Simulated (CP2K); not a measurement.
**B3LYP/def2-TZVP run of CH4O (methanol)**

What is the energy change on altering one bond length of CH4O (methanol) at B3LYP/def2-TZVP? 

The results are computed with CP2K 2026.2.

1 further run of the same task is left out (set aside as unsound or not needed).

**Measured values to compare with.**

From NIST CCCBDB, for the gas: dipole moment 1.7 D.

The results are compared with them further down.

### Step 1. The structure to begin with

CH4O has 6 atoms, charge 0, and is taken as a singlet. SMILES: `CO`. The coordinates come from a PBE0-D4/def2-TZVP relaxation.

Bond lengths: C1–O2 1.409 Å, C1–H3 1.090 Å, C1–H4 1.097 Å, C1–H5 1.097 Å, O2–H6 0.959 Å. Angles: C1–O2–H6 108.5°, O2–C1–H3 107.0°, O2–C1–H4 112.4°, O2–C1–H5 112.4°, H3–C1–H4 108.1°, H3–C1–H5 108.1°, H4–C1–H5 108.6°.

### Step 2. A single-point energy at B3LYP/def2-TZVP

Contents of run.inp:

```
&FORCE_EVAL
  METHOD Quickstep
  &DFT
    BASIS_SET_FILE_NAME ./def2_tzvp.basis
    POTENTIAL_FILE_NAME POTENTIAL
    # Quickstep
    &QS
      METHOD GAPW
      EPS_DEFAULT 1.0E-10
    &END QS
    # plane-wave cutoff in Ry
    &MGRID
      CUTOFF 280
      REL_CUTOFF 50
      NGRIDS 4
    &END MGRID
    # isolated system
    &POISSON
      PERIODIC NONE
      POISSON_SOLVER MULTIPOLE
    &END POISSON
    # SCF settings
    &SCF
      SCF_GUESS ATOMIC
      EPS_SCF 1.0E-07
      MAX_SCF 80
      ADDED_MOS 5
      &DIAGONALIZATION
        ALGORITHM STANDARD
      &END DIAGONALIZATION
      &MIXING
        METHOD DIRECT_P_MIXING
        ALPHA 0.4
      &END MIXING
    &END SCF
    # functional
    &XC
      &XC_FUNCTIONAL
        &HYB_GGA_XC_B3LYP
        &END HYB_GGA_XC_B3LYP
      &END XC_FUNCTIONAL
      &HF
        FRACTION 0.2
        &SCREENING
          EPS_SCHWARZ 1.0E-10
        &END SCREENING
        &MEMORY
          MAX_MEMORY 1050
        &END MEMORY
      &END HF
    &END XC
    &PRINT
      &MOMENTS
        PERIODIC F
        REFERENCE COM
        MAX_MOMENT 1
      &END MOMENTS
      &MO ON
        ENERGIES T
        OCCUPATION_NUMBERS T
        NDIGITS 6
        &EACH
          QS_SCF 0
        &END EACH
        ADD_LAST NUMERIC
      &END MO
      &LOWDIN ON
      &END LOWDIN
      &HIRSHFELD OFF
      &END HIRSHFELD
    &END PRINT
  &END DFT
  &SUBSYS
    &CELL
      ABC 8.7 9 9.2
      PERIODIC NONE
    &END CELL
    &COORD
      C     -0.088400    -0.207400    -0.275700
      O     -0.165000     0.316500     1.030100
      H     -0.864700    -0.968400    -0.360900
      H      0.878800    -0.683600    -0.479200
      H     -0.272700     0.554400    -1.043400
      H      0.512100     0.988500     1.129100
    &END COORD
    &TOPOLOGY
      &CENTER_COORDINATES
      &END CENTER_COORDINATES
    &END TOPOLOGY
    &KIND C
      BASIS_SET def2-TZVP
      POTENTIAL ALL
      LEBEDEV_GRID 194
      RADIAL_GRID 100
    &END KIND
    &KIND O
      BASIS_SET def2-TZVP
      POTENTIAL ALL
      LEBEDEV_GRID 194
      RADIAL_GRID 100
    &END KIND
    &KIND H
      BASIS_SET def2-TZVP
      POTENTIAL ALL
      LEBEDEV_GRID 194
      RADIAL_GRID 100
    &END KIND
  &END SUBSYS
&END FORCE_EVAL
&GLOBAL
  PROJECT run
  RUN_TYPE ENERGY
  PRINT_LEVEL MEDIUM
&END GLOBAL
```

On the command line:

```bash
$ OMP_NUM_THREADS=1 cp2k.psmp -i run.inp -o run.out
```

The log of the run (excerpt; [...] marks lines left out):

```text
CP2K| version string:                                       CP2K version 2026.2
[...]
 GLOBAL| Method name                                                        CP2K
[...]
 GLOBAL| Run type                                                         ENERGY
[...]
 DFT| Spin restricted Kohn-Sham (RKS) calculation                            RKS
 DFT| Multiplicity                                                             1
[...]
 DFT| Charge                                                                   0
[...]
 FUNCTIONAL| HYB_GGA_XC_B3LYP:
[...]
 QS| Method:                                                                GAPW
[...]
 QS| Density cutoff [a.u.]:                                                140.0
[...]
 QS| Relative density cutoff [a.u.]:                                        25.0
[...]
                             - Atoms:                                          6
[...]
                             - Spherical basis functions:                     86
[...]
 Number of electrons:                                                         18
[...]
     1 P_Mix/Diag. 0.40E+00    5.4     0.28573113      -115.9572151393 -1.16E+02
[...]
    14 DIIS/Diag.  0.12E-06    1.4     0.00000003      -115.7755042188 -2.46E-12
  *** SCF run converged in    14 steps ***
[...]
  Overlap energy of the core charge distribution:               0.00000239118664
  Self energy of the core charge distribution:               -107.66476268239731
  Core Hamiltonian energy:                                    -11.52391839126484
  Hartree energy:                                              31.81740535571060
  Exchange-correlation energy:                                 -5.09329726912582
  Hartree-Fock Exchange energy:                                -2.96627131095190
[...]
                     Mulliken Population Analysis
 #  Atom  Element  Kind  Atomic population                           Net charge
       1     C        1          6.141470                             -0.141470
       2     O        2          8.463713                             -0.463713
       3     H        3          0.886284                              0.113716
       4     H        3          0.904050                              0.095950
       5     H        3          0.903656                              0.096344
       6     H        3          0.700829                              0.299171
 # Total charge                             18.000000                 -0.000000
[...]
  Dipole moment [Debye]
    X=  0.1134645E+01 Y=  0.5375333E+00 Z= -0.1123309E+01  Total=      1.6846911
 ENERGY| Total FORCE_EVAL ( QS ) energy [hartree]           -115.775504218771559
[...]
```

It took 26 s on 1 thread of AMD EPYC 7B13 (Zen 3), shared host; peak memory 0.55 GiB.

### Step 3. The distorted shape

Contents of job.inp:

```
&FORCE_EVAL
    METHOD QUICKSTEP
    &DFT
        BASIS_SET_FILE_NAME ./def2_tzvp.basis
        POTENTIAL_FILE_NAME POTENTIAL
        &QS
            METHOD GAPW
            EPS_DEFAULT 1.0E-10
        &END
        &MGRID
            CUTOFF 280
            REL_CUTOFF 50
            NGRIDS 4
        &END
        &POISSON
            PERIODIC NONE
            POISSON_SOLVER MULTIPOLE
        &END
        &SCF
            SCF_GUESS ATOMIC
            EPS_SCF 1.0E-07
            MAX_SCF 80
            ADDED_MOS 10
            &DIAGONALIZATION
                ALGORITHM STANDARD
            &END
            &MIXING
                METHOD DIRECT_P_MIXING
                ALPHA 0.4
            &END
        &END
        &XC
            &XC_FUNCTIONAL
                &HYB_GGA_XC_B3LYP
                &END
            &END
            &HF
                FRACTION 0.2
                &SCREENING
                    EPS_SCHWARZ 1.0E-10
                &END
                &MEMORY
                    MAX_MEMORY 1050
                &END
            &END
        &END
        &PRINT
            &MOMENTS
                PERIODIC F
                REFERENCE COM
                MAX_MOMENT 1
            &END
            &MO ON
                ENERGIES T
                OCCUPATION_NUMBERS T
                NDIGITS 6
                &EACH
                    QS_SCF 0
                &END
                ADD_LAST NUMERIC
            &END
            &LOWDIN ON
            &END
            &HIRSHFELD OFF
            &END
        &END
    &END
    &SUBSYS
        &CELL
            ABC 8.7 9.2 9.2
            PERIODIC NONE
        &END
        &COORD
            C     -0.291520    -0.408990    -0.305399
            O     -0.368120     0.114910     1.000401
            H     -1.067820    -1.169990    -0.390599
            H      0.675680    -0.885190    -0.508899
            H     -0.475820     0.352810    -1.073099
            H      0.512100     0.988500     1.129100
        &END
        &TOPOLOGY
            &CENTER_COORDINATES
            &END
        &END
        &KIND C
            BASIS_SET def2-TZVP
            POTENTIAL ALL
            LEBEDEV_GRID 194
            RADIAL_GRID 100
        &END
        &KIND O
            BASIS_SET def2-TZVP
            POTENTIAL ALL
            LEBEDEV_GRID 194
            RADIAL_GRID 100
        &END
        &KIND H
            BASIS_SET def2-TZVP
            POTENTIAL ALL
            LEBEDEV_GRID 194
            RADIAL_GRID 100
        &END
    &END
&END

&GLOBAL
    PROJECT_NAME job
    RUN_TYPE ENERGY
    PRINT_LEVEL MEDIUM
&END
```

On the command line:

```bash
$ OMP_NUM_THREADS=1 cp2k.psmp -i job.inp > job.out 2>&1
```

The log of the run (excerpt; [...] marks lines left out):

```text
CP2K| version string:                                       CP2K version 2026.2
[...]
 GLOBAL| Method name                                                        CP2K
[...]
 GLOBAL| Run type                                                         ENERGY
[...]
 DFT| Spin restricted Kohn-Sham (RKS) calculation                            RKS
 DFT| Multiplicity                                                             1
[...]
 DFT| Charge                                                                   0
[...]
 FUNCTIONAL| HYB_GGA_XC_B3LYP:
[...]
 QS| Method:                                                                GAPW
[...]
 QS| Density cutoff [a.u.]:                                                140.0
[...]
 QS| Relative density cutoff [a.u.]:                                        25.0
[...]
                             - Atoms:                                          6
[...]
                             - Spherical basis functions:                     86
[...]
 Number of electrons:                                                         18
[...]
     1 P_Mix/Diag. 0.40E+00    5.3     0.28522178      -115.8249660378 -1.16E+02
[...]
    14 DIIS/Diag.  0.87E-07    1.4     0.00000003      -115.7340308293 -8.95E-13
  *** SCF run converged in    14 steps ***
[...]
  Overlap energy of the core charge distribution:               0.00000233641296
  Self energy of the core charge distribution:               -107.66476268239731
  Core Hamiltonian energy:                                    -11.83528667188384
  Hartree energy:                                              32.17438977387687
  Exchange-correlation energy:                                 -5.03772709752481
  Hartree-Fock Exchange energy:                                -2.94143071474046
[...]
  Dipole moment [Debye]
    X=  0.1192345E+01 Y=  0.5900704E+00 Z= -0.1123890E+01  Total=      1.7415505
 ENERGY| Total FORCE_EVAL ( QS ) energy [hartree]           -115.734030829344064
[...]
```

It took 25 s on 1 thread of AMD EPYC 7B13 (Zen 3), shared host; peak memory 0.55 GiB.

### Step 4. What came out

Level: B3LYP/def2-TZVP.

```
                                                         quantity          value
                                        first shape: total energy  -115.77550 Eh
                                       first shape: dipole moment         1.68 D
                                         first shape: HOMO energy       -7.64 eV
                                         first shape: LUMO energy        0.71 eV
                                       first shape: HOMO–LUMO gap        8.34 eV
                                    distorted shape: total energy  -115.73403 Eh
                                   distorted shape: dipole moment         1.74 D
                                     distorted shape: HOMO energy       -7.46 eV
                                     distorted shape: LUMO energy       -0.85 eV
                                   distorted shape: HOMO–LUMO gap        6.61 eV
energy change with the O2–H6 bond stretched from 0.959 to 1.247 Å       1.129 eV
```

With the O2–H6 bond stretched from 0.959 to 1.247 Å the energy rises by 1.13 eV (26 kcal/mol). The first shape isn't relaxed at this level, so the change isn't measured from a minimum. The measured dipole moment is 1.70 D (NIST CCCBDB); the computed value is 0.02 D (0.9 %) too low.
